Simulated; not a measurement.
In DFT-r²SCAN+D4 with PAW potentials, Zr in the hcp (Mg type) structure (P6_3/mmc) relaxes to a = 3.242 Å, c = 5.145 Å. Zr has 12 nearest neighbours from 3.18 Å (anticuboctahedral).

Electronic character: metallic (no gap).

Measured, for comparison: V (Å³/atom) 23.18 [static lattice; 0 K; as given in K. Lejaeghere, V. Van Speybroeck, G. Van Oost et al., Critical reviews in solid state and materials sciences (2013), arXiv:1204.2733] against 23.41. The calculation is for a static lattice.

The cell was relaxed with r²SCAN+D4 under the symmetry of its start. The run is not spin-polarised. The pairwise dispersion correction was not fitted to metals. Axis ratios of metals converge slowly with the k-mesh, so a and c are less sure than the volume. Spin–orbit coupling is left out wherever it is not named.

Potentials: the earlier of the program's two PAW sets. The files were generated under PBE; for other functionals the program regenerates the frozen cores, and for LDA and PBEsol the local potential too.
